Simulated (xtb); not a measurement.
xtb input (GFN2-xTB):

```bash
xtb mol.xyz --gfn 2 --ohess tight --chrg 0 --uhf 1
```
mol.xyz:
```
8

C     -0.00934380     1.65776832     0.09206027
S     -0.00771715     0.29688984     1.25487853
C      0.01462978    -1.11764039     0.12887900
H      0.87142411     1.60700087    -0.53892262
H     -0.87254810     1.65257975    -0.55122494
H     -0.02926912    -2.04562857     0.65293830
H     -0.88411641    -1.08697715    -0.51926086
H      0.88209671    -1.03208108    -0.54644359
```

Output:

```
-----------------------------------------------------------
     |                   =====================                   |
     |                           x T B                           |
     |                   =====================                   |
     |                         S. Grimme                         |
     |          Mulliken Center for Theoretical Chemistry        |
     |                    University of Bonn                     |
      -----------------------------------------------------------

   xtb is free software: you can redistribute it and/or modify it under
   the terms of the GNU Lesser General Public License as published by
   the Free Software Foundation, either version 3 of the License, or
   (at your option) any later version.

   xtb is distributed in the hope that it will be useful,
   but WITHOUT ANY WARRANTY; without even the implied warranty of
   MERCHANTABILITY or FITNESS FOR A PARTICULAR PURPOSE.  See the
   GNU Lesser General Public License for more details.

   Cite this work as:
   * C. Bannwarth, E. Caldeweyher, S. Ehlert, A. Hansen, P. Pracht,
     J. Seibert, S. Spicher, S. Grimme, WIREs Comput. Mol. Sci., 2020, 11,
     e01493. DOI: 10.1002/wcms.1493

   for GFN2-xTB:
   * C. Bannwarth, S. Ehlert and S. Grimme., J. Chem. Theory Comput., 2019,
     15, 1652-1671. DOI: 10.1021/acs.jctc.8b01176
   for GFN1-xTB:
   * S. Grimme, C. Bannwarth, P. Shushkov, J. Chem. Theory Comput., 2017,
     13, 1989-2009. DOI: 10.1021/acs.jctc.7b00118
   for GFN0-xTB:
   * P. Pracht, E. Caldeweyher, S. Ehlert, S. Grimme, ChemRxiv, 2019, preprint.
     DOI: 10.26434/chemrxiv.8326202.v1
   for GFN-FF:
   * S. Spicher and S. Grimme, Angew. Chem. Int. Ed., 2020, 59, 15665-15673.
     DOI: 10.1002/anie.202004239

   for ALPB and GBSA implicit solvation:
   * S. Ehlert, M. Stahn, S. Spicher, S. Grimme, J. Chem. Theory Comput.,
     2021, 17, 4250-4261. DOI: 10.1021/acs.jctc.1c00471

   for ddCOSMO and CPCM-X implicit solvation:
   * M. Stahn, S. Ehlert, S. Grimme, J. Phys. Chem. A,
     2023, XX, XXXX-XXXX. DOI: 10.1021/acs.jpca.3c04382

   for DFT-D4:
   * E. Caldeweyher, C. Bannwarth and S. Grimme, J. Chem. Phys., 2017,
     147, 034112. DOI: 10.1063/1.4993215
   * E. Caldeweyher, S. Ehlert, A. Hansen, H. Neugebauer, S. Spicher,
     C. Bannwarth and S. Grimme, J. Chem. Phys., 2019, 150, 154122.
     DOI: 10.1063/1.5090222
   * E. Caldeweyher, J.-M. Mewes, S. Ehlert and S. Grimme, Phys. Chem. Chem. Phys.
     2020, 22, 8499-8512. DOI: 10.1039/D0CP00502A

   for sTDA-xTB:
   * S. Grimme and C. Bannwarth, J. Chem. Phys., 2016, 145, 054103.
     DOI: 10.1063/1.4959605

   in the mass-spec context:
   * V. Asgeirsson, C. Bauer and S. Grimme, Chem. Sci., 2017, 8, 4879.
[...]
  moments of inertia/u·Å² :        0.2452524E+02   0.6179500E+02   0.8271180E+02
rotational constants/cm⁻¹ :        0.6873584E+00   0.2727993E+00   0.2038117E+00

 * 6 selected distances

     #   Z          #   Z                                           value/Å
     1   6 C        2  16 S                                       1.7019815 (max)
     1   6 C        4   1 H                                       1.0724224
     1   6 C        5   1 H                                       1.0708593 (min)
     3   6 C        6   1 H                                       1.0846077
     3   6 C        7   1 H                                       1.0856513
     3   6 C        8   1 H                                       1.0858445

 * 2 distinct bonds (by element types)

   Z      Z             #   av. dist./Å        max./Å        min./Å
   1 H    6 C           5     1.0798770     1.0858445     1.0708593
   6 C   16 S           1     1.7019815     1.7019815     1.7019815

           -------------------------------------------------
          |               Frequency Printout                |
           -------------------------------------------------
Molecule has no symmetry elements
It seems to be the C1 point group
 projected vibrational frequencies (cm⁻¹)
eigval :       -0.00    -0.00    -0.00     0.00     0.00     0.00
eigval :      117.63   260.30   285.29   494.70   715.67   875.71
eigval :      888.12   929.13   990.22  1310.80  1338.60  1444.37
eigval :     1445.46  3032.96  3038.09  3066.31  3115.58  3182.78
 reduced masses (amu)
   1: 14.68   2: 22.48   3: 19.47   4: 19.52   5: 10.59   6: 15.52   7:  2.50   8:  3.12
   9: 11.26  10:  3.49  11: 16.26  12:  2.89  13: 15.22  14:  3.58  15:  5.92  16:  2.56
  17:  2.26  18:  1.64  19:  1.65  20:  1.34  21:  2.00  22:  1.85  23:  1.47  24:  2.10
 IR intensities (km·mol⁻¹)
   1:  0.49   2:  0.78   3:  0.88   4:  0.06   5:  0.85   6:  3.56   7:  0.19   8:  4.91
   9:  2.50  10: 51.34  11: 12.22  12:  0.15  13:  6.33  14:  1.77  15: 13.08  16:  1.31
  17:  4.82  18:  4.93  19:  5.08  20:  2.83  21:  6.53  22:  3.71  23:  8.16  24: 13.66
 Raman intensities (Ä⁴*amu⁻¹)
   1:  0.00   2:  0.00   3:  0.00   4:  0.00   5:  0.00   6:  0.00   7:  0.00   8:  0.00
   9:  0.00  10:  0.00  11:  0.00  12:  0.00  13:  0.00  14:  0.00  15:  0.00  16:  0.00
  17:  0.00  18:  0.00  19:  0.00  20:  0.00  21:  0.00  22:  0.00  23:  0.00  24:  0.00
 output can be read by thermo (or use thermo option).
 writing <g98.out> molden fake output.
 recommended (thermochemical) frequency scaling factor: 1.0
           -------------------------------------------------
          |             Thermodynamic Functions             |
           -------------------------------------------------

c1  symmetry found (for desy threshold:  0.10E+00) used in thermo

          ...................................................
          :                      SETUP                      :
          :.................................................:
          :  # frequencies                          18      :
          :  # imaginary freq.                       0      :
          :  linear?                             false      :
          :  only rotor calc.                    false      :
          :  symmetry                               c1      :
          :  rotational number                       1      :
          :  scaling factor                  1.0000000      :
          :  rotor cutoff                   50.0000000 cm⁻¹ :
          :  imag. cutoff                  -20.0000000 cm⁻¹ :
          :.................................................:

    mode    ω/cm⁻¹     T·S(HO)/kcal·mol⁻¹    T·S(FR)/kcal·mol⁻¹   T·S(vib)
   ------------------------------------------------------------------------
       1    117.63    -0.93588 ( 96.84%)    -0.80236 (  3.16%)    -0.93166
       2    260.30    -0.49485 ( 99.86%)    -0.56746 (  0.14%)    -0.49495
       3    285.29    -0.44775 ( 99.91%)    -0.54034 (  0.09%)    -0.44784
   ------------------------------------------------------------------------

   temp. (K)  partition function   enthalpy   heat capacity  entropy
                                   cal/mol     cal/K/mol   cal/K/mol   J/K/mol
 298.15  VIB   5.18                 1369.226      9.766      7.848
         ROT  0.270E+05              888.752      2.981     23.261
         INT  0.140E+06             2257.978     12.747     31.109
         TR   0.462E+27             1481.254      4.968     38.233
         TOT                        3739.2319    17.7154    69.3426   290.1296

       T/K    H(0)-H(T)+PV         H(T)/Eh          T*S/Eh         G(T)/Eh
   ------------------------------------------------------------------------
    298.15    0.595885E-02    0.664025E-01    0.329469E-01    0.334556E-01
   ------------------------------------------------------------------------

         :::::::::::::::::::::::::::::::::::::::::::::::::::::
         ::                  THERMODYNAMIC                  ::
         :::::::::::::::::::::::::::::::::::::::::::::::::::::
         :: total free energy          -9.956575075574 Eh   ::
         ::.................................................::
         :: total energy               -9.990030685416 Eh   ::
         :: zero point energy           0.060443688190 Eh   ::
Note: The following floating-point exceptions are signalling: IEEE_UNDERFLOW_FLAG IEEE_DENORMAL
normal termination of xtb
         :: G(RRHO) w/o ZPVE           -0.026988078349 Eh   ::
         :: G(RRHO) contrib.            0.033455609842 Eh   ::
         :::::::::::::::::::::::::::::::::::::::::::::::::::::

optimized geometry written to: xtbopt.xyz

           -------------------------------------------------
          | TOTAL ENERGY               -9.990030685416 Eh   |
          | TOTAL ENTHALPY             -9.923628151919 Eh   |
          | TOTAL FREE ENERGY          -9.956575075574 Eh   |
          | GRADIENT NORM               0.000191413520 Eh/α |
          | HOMO-LUMO GAP               2.951296453499 eV   |
           -------------------------------------------------

------------------------------------------------------------------------
------------------------------------------------------------------------
 total:
 SCF:
 ANC optimizer:
 analytical hessian:
```
